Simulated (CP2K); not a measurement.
# CO (carbon monoxide) at PBE/DZVP-MOLOPT-SR-GTH (core potential)

Aim: the energy change on altering one bond length of CO (carbon monoxide) at PBE/DZVP-MOLOPT-SR-GTH (core potential), from 2 runs. 

The calculation is run with CP2K 2026.2.

3 further runs of the same task are left out: 1 that didn't finish, 2 set aside as unsound or not needed.

**The experiment to reproduce.**

NIST CCCBDB quotes, for the gas: dipole moment 0.11 D.

The runs below are set against these values where they give the same quantity.

### 1 Starting point

CO has 2 atoms, charge 0, and is taken as a singlet. SMILES: `[C-]#[O+]`. The coordinates come from a PBE0-D4/def2-TZVP relaxation.

Bond lengths: C1–O2 1.123 Å.

### 2 A single-point energy at PBE/DZVP-MOLOPT-SR-GTH (core potential)

Input file molecule.inp:

```
&GLOBAL
    PROJECT molecule
    RUN_TYPE ENERGY
    PRINT_LEVEL MEDIUM
&END

&FORCE_EVAL
    METHOD QUICKSTEP
    &DFT
        BASIS_SET_FILE_NAME BASIS_MOLOPT
        POTENTIAL_FILE_NAME GTH_POTENTIALS
        &QS
            METHOD GPW
            EPS_DEFAULT 1.0E-10
        &END
        &MGRID
            CUTOFF 400
            REL_CUTOFF 50
            NGRIDS 4
        &END
        &POISSON
            PERIODIC NONE
            POISSON_SOLVER MULTIPOLE
        &END
        # SCF settings
        &SCF
            SCF_GUESS ATOMIC
            EPS_SCF 1.0E-06
            MAX_SCF 80
            ADDED_MOS 10
            &DIAGONALIZATION
                ALGORITHM STANDARD
            &END
            &MIXING
                METHOD DIRECT_P_MIXING
                ALPHA 0.4
            &END
        &END
        # exchange and correlation
        &XC
            &XC_FUNCTIONAL PBE
            &END
        &END
        &PRINT
            &MOMENTS
                PERIODIC F
                REFERENCE COM
                MAX_MOMENT 1
            &END
            &MO ON
                ENERGIES T
                OCCUPATION_NUMBERS T
                NDIGITS 6
                &EACH
                    QS_SCF 0
                &END
                ADD_LAST NUMERIC
            &END
            &HIRSHFELD OFF
            &END
        &END
    &END
    # atoms, cell and kinds
    &SUBSYS
        # box in angstrom
        &CELL
            ABC 8 7.3 7.5
            PERIODIC NONE
        &END
        &COORD
            UNIT bohr
            C      0.9068796    -0.2930965     0.4671403
            O     -0.9068796     0.2930965    -0.4671403
        &END
        &TOPOLOGY
            &CENTER_COORDINATES
            &END
        &END
        &KIND C
            BASIS_SET DZVP-MOLOPT-SR-GTH-q4
            POTENTIAL GTH-PBE-q4
        &END
        &KIND O
            BASIS_SET DZVP-MOLOPT-SR-GTH-q6
            POTENTIAL GTH-PBE-q6
        &END
    &END
&END
```

On the command line:

```bash
$ OMP_NUM_THREADS=1 cp2k.psmp -i molecule.inp > molecule.out 2>&1
```

The program printed, shortened:

```text
CP2K| version string:                                       CP2K version 2026.2
[...]
 GLOBAL| Method name                                                        CP2K
[...]
 GLOBAL| Run type                                                         ENERGY
[...]
 DFT| Spin restricted Kohn-Sham (RKS) calculation                            RKS
 DFT| Multiplicity                                                             1
[...]
 DFT| Charge                                                                   0
[...]
 FUNCTIONAL| PBE:
 QS| Method:                                                                 GPW
[...]
 QS| Density cutoff [a.u.]:                                                200.0
[...]
 QS| Relative density cutoff [a.u.]:                                        25.0
[...]
                             - Atoms:                                          2
[...]
                             - Spherical basis functions:                     26
[...]
 Number of electrons:                                                         10
[...]
     1 P_Mix/Diag. 0.40E+00    1.8     0.74213888       -21.4299762775 -2.14E+01
[...]
    13 DIIS/Diag.  0.54E-06    1.8     0.00000024       -21.6664350202 -4.07E-12
  *** SCF run converged in    13 steps ***
[...]
  Overlap energy of the core charge distribution:               0.00000418718740
  Self energy of the core charge distribution:                -54.86121500576408
  Core Hamiltonian energy:                                     15.76404271429922
  Hartree energy:                                              22.54149372926159
  Exchange-correlation energy:                                 -5.11076064519651
  Total energy:                                               -21.66643502021238
[...]
                     Mulliken Population Analysis
 #  Atom  Element  Kind  Atomic population                           Net charge
       1     C        1          3.625041                              0.374959
       2     O        2          6.374959                             -0.374959
 # Total charge                             10.000000                 -0.000000
[...]
  Dipole moment [Debye]
    X= -0.8763686E-01 Y=  0.2868501E-01 Z= -0.4489571E-01  Total=      0.1025606
 ENERGY| Total FORCE_EVAL ( QS ) energy [hartree]            -21.666435020212376
[...]
```

Run time: 26 s. Hardware: 1 thread of AMD EPYC (Zen 3), shared host; peak memory 0.48 GiB.

### 3 The distorted shape

Input file qs.inp:

```
&GLOBAL
  PROJECT_NAME qs
  RUN_TYPE ENERGY
  PRINT_LEVEL MEDIUM
&END

&FORCE_EVAL
  METHOD Quickstep
  &DFT
    BASIS_SET_FILE_NAME BASIS_MOLOPT
    POTENTIAL_FILE_NAME GTH_POTENTIALS
    CHARGE 0
    MULTIPLICITY 1
    &QS
      METHOD GPW
      EPS_DEFAULT 1.0E-10
    &END
    &MGRID
      CUTOFF 400
      REL_CUTOFF 50
      NGRIDS 4
    &END
    &POISSON
      PERIODIC NONE
      POISSON_SOLVER MULTIPOLE
    &END
    &SCF
      SCF_GUESS ATOMIC
      EPS_SCF 1.0E-06
      MAX_SCF 80
      ADDED_MOS 5
      &DIAGONALIZATION
        ALGORITHM STANDARD
      &END
      &MIXING
        METHOD PULAY_MIXING
        ALPHA 0.3
        NBUFFER 8
      &END
    &END
    &XC
      &XC_FUNCTIONAL PBE
      &END
    &END
    &PRINT
      &MOMENTS
        PERIODIC F
        REFERENCE COM
        MAX_MOMENT 1
      &END
      &MO ON
        ENERGIES T
        OCCUPATION_NUMBERS T
        NDIGITS 6
        &EACH
          QS_SCF 0
        &END
        ADD_LAST NUMERIC
      &END
      &HIRSHFELD OFF
      &END
    &END
  &END
  &SUBSYS
    &CELL
      ABC [angstrom] 8.7 7.6 7.9
      PERIODIC NONE
    &END
    &COORD
      SCALED T
      C    0.59928989   0.46326572   0.55632418
      O    0.40071011   0.53673428   0.44367582
    &END
    &KIND C
      BASIS_SET DZVP-MOLOPT-SR-GTH-q4
      POTENTIAL GTH-PBE-q4
    &END
    &KIND O
      BASIS_SET DZVP-MOLOPT-SR-GTH-q6
      POTENTIAL GTH-PBE-q6
    &END
  &END
&END
```

On the command line:

```bash
$ OMP_NUM_THREADS=1 cp2k.psmp -i qs.inp > qs.out 2>&1
```

The program printed, shortened:

```text
CP2K| version string:                                       CP2K version 2026.2
[...]
 GLOBAL| Method name                                                        CP2K
[...]
 GLOBAL| Run type                                                         ENERGY
[...]
 DFT| Spin restricted Kohn-Sham (RKS) calculation                            RKS
 DFT| Multiplicity                                                             1
[...]
 DFT| Charge                                                                   0
[...]
 FUNCTIONAL| PBE:
 QS| Method:                                                                 GPW
[...]
 QS| Density cutoff [a.u.]:                                                200.0
[...]
 QS| Relative density cutoff [a.u.]:                                        25.0
[...]
                             - Atoms:                                          2
[...]
                             - Spherical basis functions:                     26
[...]
 Number of electrons:                                                         10
[...]
     1 NoMix/Diag. 0.30E+00    2.1     0.60994944       -21.1492004875 -2.11E+01
[...]
    17 Pulay/Diag. 0.30E+00    2.2     0.00000094       -21.3446530232 -1.48E-05
  *** SCF run converged in    17 steps ***
[...]
  Overlap energy of the core charge distribution:               0.00000000000000
  Self energy of the core charge distribution:                -54.86121500576408
  Core Hamiltonian energy:                                     14.77097921788652
  Hartree energy:                                              23.49304636311662
  Exchange-correlation energy:                                 -4.74746359842312
  Total energy:                                               -21.34465302318406
[...]
                     Mulliken Population Analysis
 #  Atom  Element  Kind  Atomic population                           Net charge
       1     C        1          3.669190                              0.330810
       2     O        2          6.330810                             -0.330810
 # Total charge                             10.000000                 -0.000000
[...]
  Dipole moment [Debye]
    X=  0.2304682E+01 Y= -0.7482262E+00 Z=  0.1191096E+01  Total=      2.7000208
 ENERGY| Total FORCE_EVAL ( QS ) energy [hartree]            -21.344653023184058
[...]
```

Run time: 44 s. Hardware: 1 thread of AMD EPYC (Zen 3), shared host; peak memory 0.8 GiB.

### 4 Summary of results

At PBE/DZVP-MOLOPT-SR-GTH (core potential):

| quantity | value |
| --- | --- |
| first shape: total energy | -21.66644 Eh |
| first shape: dipole moment | 0.10 D |
| first shape: HOMO energy | -8.40 eV |
| first shape: LUMO energy | -1.40 eV |
| first shape: HOMO–LUMO gap | 7.00 eV |
| distorted shape: total energy | -21.34465 Eh |
| distorted shape: dipole moment | 2.70 D |
| distorted shape: HOMO energy | -7.26 eV |
| distorted shape: LUMO energy | -5.57 eV |
| distorted shape: HOMO–LUMO gap | 1.69 eV |
| energy change with the C1–O2 bond stretched from 1.123 to 2.022 Å | 8.756 eV |

What this shows: With the C1–O2 bond stretched from 1.123 to 2.022 Å the energy rises by 8.76 eV (845 kJ/mol). The first shape isn't relaxed at this level, so the change isn't measured from a minimum. A restricted reference can't describe the breaking bond well at this length. Experiment gives 0.11 D for the dipole moment (NIST CCCBDB), so the computed value is within 0.01 D.
